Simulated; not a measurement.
# AlH₄+ (singlet): correlated methods under varied settings at distance H2–H3 = 1.053 Å

Aim: run AlH₄+ (singlet) at one geometry under a spread of methods and options, and see what each costs and gives.

The runs use an electronic-structure code, Gaussian basis; the settings change from run to run.

52 further runs of the same task are left out: 33 for a known fault of the program, 1 for a mislabelled method, 13 that didn't finish, 5 set aside as unsound or not needed.

## 1. The system

The geometry derives from a PBE0/def2-TZVP stationary point (not a proven minimum). One bond is set to the value named and the two fragments are kept rigid.

5 atoms, charge 1, spin multiplicity 1.

Atoms are counted from 1 here; the program's logs count them from 0.

Bond lengths: Al1–H4 1.552 Å, Al1–H5 1.552 Å. Angles: H4–Al1–H5 164.0°.

## 2. CISD/STO-3G

Contents of in.yaml:

```yaml
crystal:
  periodic: [false, false, false]
  atoms:
    - {symbol: Al, position_ang: [0.000000, -0.009211, -0.118619]}
    - {symbol: H, position_ang: [0.000001, -0.394004, 1.922431]}
    - {symbol: H, position_ang: [-0.000001, 0.658996, 1.922431]}
    - {symbol: H, position_ang: [-0.000002, 1.527724, -0.334770]}
    - {symbol: H, position_ang: [0.000002, -1.546146, -0.334771]}
basis:
  gaussian: {orbitals: STO-3G}
total_charge: 1
correlation: {active_space: {ras: {orbitals: [3, 0, 5], electrons: 6, max_holes: 2, max_particles: 2}, fixed_orbitals: true}}
accuracy: high
```

Run with:

```console
dft run in.yaml --threads 1 --pin off --events-out ev --progress --plain --max-ram 2393MiB
```

The log of the run:

```text
Functional definition: HF
  name "HF"
  cite "Fock, Z. Phys. 61, 126 (1930) doi:10.1007/BF01340294"
  parent pbe
  exchange = exact_x
  correlation = 0
201 factors; integrals over basis functions are off by at most 2.3e-8 eV
mean field evaluation 1: about -6558.4061 eV, gradient 1.0e1 eV
mean field evaluation 2: about -6558.3872 eV, gradient 1.0e1 eV
mean field evaluation 4: about -6558.8203 eV, gradient 3.6e-1 eV
mean field evaluation 8: about -6558.8205 eV, gradient 1.5e-5 eV
mean field -6558.82052099 eV, -241.0322084182 hartree, gradient 2.0e-8 eV, S^2 0.000000; 0 other end points of the search recorded, 0 dependent functions left out
reference -6558.82052099 eV, -241.0322084182 hartree; 8, 8 occupied and 5, 5 virtual orbitals, 201 factors
state -6560.86543905 eV, -241.1073577706 hartree
Total energy: -6560.86543905 eV, -241.1073577706 hartree
```

Wall time 0.09 s (1 thread of Arm Neoverse V1, shared host).

From the report: 214 determinants.

## 3. BCCD on RHF/STO-3G

Edit in.yaml of step 2 so:

```diff
@@ -11,3 +11,3 @@
 total_charge: 1
-correlation: {active_space: {ras: {orbitals: [3, 0, 5], electrons: 6, max_holes: 2, max_particles: 2}, fixed_orbitals: true}}
-accuracy: high
+magnetization: {spin_polarized: false}
+correlation: {method: bccd, electrons: valence}
```

Launched as before.

The log of the run, cut to the lines that bear on the results:

```text
Functional definition: HF
  name "HF"
  cite "Fock, Z. Phys. 61, 126 (1930) doi:10.1007/BF01340294"
  parent pbe
[...]
141 factors; integrals over basis functions are off by at most 6.6e-5 eV
[...]
mean field -6558.82049120 eV, -241.0322073235 hartree, gradient 7.1e-6 eV, S^2 0.000000; 0 other end points of the search recorded, 0 dependent functions left out
5 core orbitals not correlated: weight in the atoms' cores, before any rotation towards them, 0.999 or more for the frozen orbitals, at most 0.001 for the correlated occupied ones
reference -6558.82049120 eV, -241.0322073235 hartree; 3, 3 occupied and 5, 5 virtual orbitals, 141 factors
second order -1.34229595 eV of doubles, -0.00000000 eV of singles
cycle   1  -1.82100670 eV  change   -4.8e-1 eV  update   6.3e-2
[...]
cycle   9  -2.12590882 eV  change    4.5e-6 eV  update   1.1e-6
Total energy: -6560.94640003 eV, -241.1103330318 hartree
```

It took 0.12 s on 1 thread of Arm Neoverse V1, shared host.

From the report: correlation -2.1259 eV; largest double amplitude 0.08.

## 4. CCSDT(Q) on RHF/6-31G

Edit in.yaml of step 3 so:

```diff
@@ -9,5 +9,6 @@
 basis:
-  gaussian: {orbitals: STO-3G}
+  gaussian: {orbitals: 6-31G}
 total_charge: 1
 magnetization: {spin_polarized: false}
-correlation: {method: bccd, electrons: valence}
+correlation: {method: ccsdt_q, electrons: outside_noble_gas}
+scf: {lower_state_search: off}
```

The command is unchanged.

The log of the run, cut to the lines that bear on the results:

```text
Functional definition: HF
  name "HF"
  cite "Fock, Z. Phys. 61, 126 (1930) doi:10.1007/BF01340294"
  parent pbe
[...]
453 factors; integrals over basis functions are off by at most 2.3e-7 eV
[...]
mean field -6635.07202688 eV, -243.8343995745 hartree, gradient 7.8e-7 eV, S^2 0.000000; 0 other end points of the search recorded, 0 dependent functions left out
5 core orbitals not correlated: weight in the atoms' cores, before any rotation towards them, 1.000 or more for the frozen orbitals, at most 0.000 for the correlated occupied ones
reference -6635.07202688 eV, -243.8343995745 hartree; 3, 3 occupied and 13, 13 virtual orbitals, 453 factors
second order -1.40530404 eV of doubles, -0.00000000 eV of singles
cycle   1  -1.81631779 eV  change   -4.1e-1 eV  update   5.9e-2
[...]
cycle  13  -2.08674288 eV  change    9.9e-8 eV  update   1.1e-7
perturbative correction -0.00068313 eV, -0.0000251045 hartree
Total energy: -6637.15945289 eV, -243.9111110654 hartree
Checks for a lower state left out: stability, starts, cluster_reference, orbital_swaps, neighbouring_geometries, increment
```

Wall time 0.36 s (1 thread of Arm Neoverse V1, shared host).

From the report: correlation -2.0874 eV; T1 0.011; largest double amplitude 0.06.

## 5. BCCD(T) on RHF/STO-3G

Edit in.yaml of step 4 so:

```diff
@@ -9,6 +9,8 @@
 basis:
-  gaussian: {orbitals: 6-31G}
+  gaussian: {orbitals: STO-3G}
 total_charge: 1
 magnetization: {spin_polarized: false}
-correlation: {method: ccsdt_q, electrons: outside_noble_gas}
+correlation: {method: bccd_t, electrons: valence, diis_vectors: 12}
+accuracy: high
 scf: {lower_state_search: off}
+output: {forces: true}
```

The command is unchanged.

The log of the run, cut to the lines that bear on the results:

```text
Functional definition: HF
  name "HF"
  cite "Fock, Z. Phys. 61, 126 (1930) doi:10.1007/BF01340294"
  parent pbe
[...]
201 factors; integrals over basis functions are off by at most 2.3e-8 eV
[...]
mean field -6558.82052099 eV, -241.0322084182 hartree, gradient 2.0e-8 eV, S^2 0.000000; 0 other end points of the search recorded, 0 dependent functions left out
5 core orbitals not correlated: weight in the atoms' cores, before any rotation towards them, 0.999 or more for the frozen orbitals, at most 0.001 for the correlated occupied ones
reference -6558.82052099 eV, -241.0322084182 hartree; 3, 3 occupied and 5, 5 virtual orbitals, 201 factors
second order -1.34229977 eV of doubles, -0.00000000 eV of singles
cycle   1  -1.82101034 eV  change   -4.8e-1 eV  update   6.3e-2
[...]
cycle  18  -2.12591167 eV  change   1.5e-10 eV  update  3.1e-10
perturbative correction -0.01271187 eV, -0.0004671527 hartree
[...]
Total energy: -6560.95914453 eV, -241.1108013837 hartree
Atom 0 at     0.000000    -0.009211    -0.118619 Å, force    -0.000000     0.141825    -0.615413 eV/Å
Atom 1 at     0.000001    -0.394004     1.922431 Å, force    -0.000007     5.110573     0.202570 eV/Å
Atom 2 at    -0.000001     0.658996     1.922431 Å, force     0.000007    -5.209266     0.154312 eV/Å
Atom 3 at    -0.000002     1.527724    -0.334770 Å, force     0.000002    -1.137495     0.058580 eV/Å
Atom 4 at     0.000002    -1.546146    -0.334771 Å, force    -0.000001     1.094363     0.199952 eV/Å
Dipole moment:     0.000000     0.005839     0.136902 e Å
Checks for a lower state left out: starts, cluster_reference, orbital_swaps, neighbouring_geometries, increment
```

Wall time 0.24 s (1 thread of Arm Neoverse V1, shared host).

From the report: correlation -2.1386 eV; largest double amplitude 0.08.

## 6. BCCD on UHF/def2-SVPD

Edit in.yaml of step 5 so:

```diff
@@ -9,8 +9,6 @@
 basis:
-  gaussian: {orbitals: STO-3G}
+  gaussian: {orbitals: def2-SVPD}
 total_charge: 1
-magnetization: {spin_polarized: false}
-correlation: {method: bccd_t, electrons: valence, diis_vectors: 12}
-accuracy: high
-scf: {lower_state_search: off}
+magnetization: {spin_polarized: true, initial_magnetization: 0}
+correlation: {method: bccd, electrons: outside_noble_gas}
 output: {forces: true}
```

The command is unchanged.

The log of the run, cut to the lines that bear on the results:

```text
Functional definition: HF
  name "HF"
  cite "Fock, Z. Phys. 61, 126 (1930) doi:10.1007/BF01340294"
  parent pbe
[...]
530 factors; integrals over basis functions are off by at most 1.0e-3 eV
[...]
mean field -6634.39138831 eV, -243.8093865685 hartree, gradient 1.4e-6 eV, S^2 0.000000; 0 other end points of the search recorded, 0 dependent functions left out
5 core orbitals not correlated: weight in the atoms' cores, before any rotation towards them, 1.000 or more for the frozen orbitals, at most 0.000 for the correlated occupied ones
reference -6634.39138831 eV, -243.8093865685 hartree; 3, 3 occupied and 48, 48 virtual orbitals, 530 factors
second order -2.33506595 eV of doubles, -0.00000000 eV of singles
cycle   1  -2.85633237 eV  change   -5.2e-1 eV  update   5.7e-2
[...]
cycle  10  -3.08982733 eV  change    7.0e-7 eV  update   9.4e-7
[...]
Total energy: -6637.48121564 eV, -243.9229356285 hartree
Atom 0 at     0.000000    -0.009211    -0.118619 Å, force    -0.000000     0.151455     0.182745 eV/Å
Atom 1 at     0.000001    -0.394004     1.922431 Å, force    -0.000005     3.904559     0.056054 eV/Å
Atom 2 at    -0.000001     0.658996     1.922431 Å, force     0.000006    -4.040481    -0.086146 eV/Å
Atom 3 at    -0.000002     1.527724    -0.334770 Å, force     0.000000    -0.045490    -0.139743 eV/Å
Atom 4 at     0.000002    -1.546146    -0.334771 Å, force    -0.000000     0.029957    -0.012911 eV/Å
Dipole moment:     0.000000     0.015800     0.272569 e Å
```

It took 3.7 s on 1 thread of Arm Neoverse V1, shared host; peak memory 0.25 GiB.

From the report: ⟨S²⟩ of the determinant 0.000 (pure singlet: 0.00); correlation -3.0898 eV; largest double amplitude 0.05.

## 7. NEVPT2(4,8)/def2-SVP

Edit in.yaml of step 6 so:

```diff
@@ -9,6 +9,4 @@
 basis:
-  gaussian: {orbitals: def2-SVPD}
+  gaussian: {orbitals: def2-SVP, point_charges: [{charge: -1.00, position_ang: [3.457, -0.338, 0.107]}]}
 total_charge: 1
-magnetization: {spin_polarized: true, initial_magnetization: 0}
-correlation: {method: bccd, electrons: outside_noble_gas}
-output: {forces: true}
+correlation: {method: sc_nevpt2, electrons: outside_noble_gas, active_space: {window: {electrons: 4, orbitals: 8}, states: [{multiplicity: 1, weights: [1, 1, 0.5, 1]}], root: 0}}
```

Same command.

The log of the run, cut to the lines that bear on the results:

```text
Functional definition: HF
  name "HF"
  cite "Fock, Z. Phys. 61, 126 (1930) doi:10.1007/BF01340294"
  parent pbe
[...]
643 factors; integrals over basis functions are off by at most 2.1e-7 eV
[...]
mean field -6638.59153007 eV, -243.9637389312 hartree, gradient 2.9e-6 eV, S^2 0.000000; 0 other end points of the search recorded, 0 dependent functions left out
reference -6638.59153007 eV, -243.9637389312 hartree; 8, 8 occupied and 30, 30 virtual orbitals, 643 factors
state -6639.54827458 eV, -243.9988986434 hartree
state -6633.15169852 eV, -243.7638288089 hartree
state -6631.73742481 eV, -243.7118552087 hartree
state -6630.85981360 eV, -243.6796035917 hartree
state -6639.54827458 eV, -243.9988986434 hartree; corrected -6640.99461760 eV, -244.0520507691 hartree
state -6633.15169852 eV, -243.7638288089 hartree; corrected -6634.46849325 eV, -243.8122201227 hartree
state -6631.73742481 eV, -243.7118552087 hartree; corrected -6633.13607034 eV, -243.7632544838 hartree
state -6630.85981360 eV, -243.6796035917 hartree; corrected -6632.36247202 eV, -243.7348252699 hartree
Total energy: -6640.99461760 eV, -244.0520507691 hartree
```

Wall time 4 s (1 thread of Arm Neoverse V1, shared host).

From the report: 784 determinants; active occupations (of the averaged states) 1.89, 1.29, 0.31, 0.27, 0.16, 0.06, 0.01, 0.00.

## 8. All runs side by side

```
                                                                  level         correlated  functions  energy (eV)    time
                                                            CISD/STO-3G  outside noble gas         13   -6560.8654  0.09 s
                                                     BCCD on RHF/STO-3G            valence         13   -6560.9464  0.12 s
                                                  CCSDT(Q) on RHF/6-31G  outside noble gas         21   -6637.1595  0.36 s
                                                  BCCD(T) on RHF/STO-3G            valence         13   -6560.9591  0.24 s
                                                  BCCD on UHF/def2-SVPD  outside noble gas         56   -6637.4812   3.7 s
NEVPT2(4,8)/def2-SVP (lowest root of an average, beside a point charge)  outside noble gas         38   -6640.9946     4 s
```

## 9. Summary of results

| quantity | value |
| --- | --- |
| runs | 6 |
| quickest | CISD/STO-3G, 0.09 s |
| slowest | NEVPT2(4,8)/def2-SVP (lowest root of an average, beside a point charge), 4 s |

Total energies in different bases, with other cores or another treatment of relativity can't be set against each other. NEVPT2(4,8)/def2-SVP (lowest root of an average, beside a point charge) took 44 times as long as CISD/STO-3G; the jobs differ in more than the method.
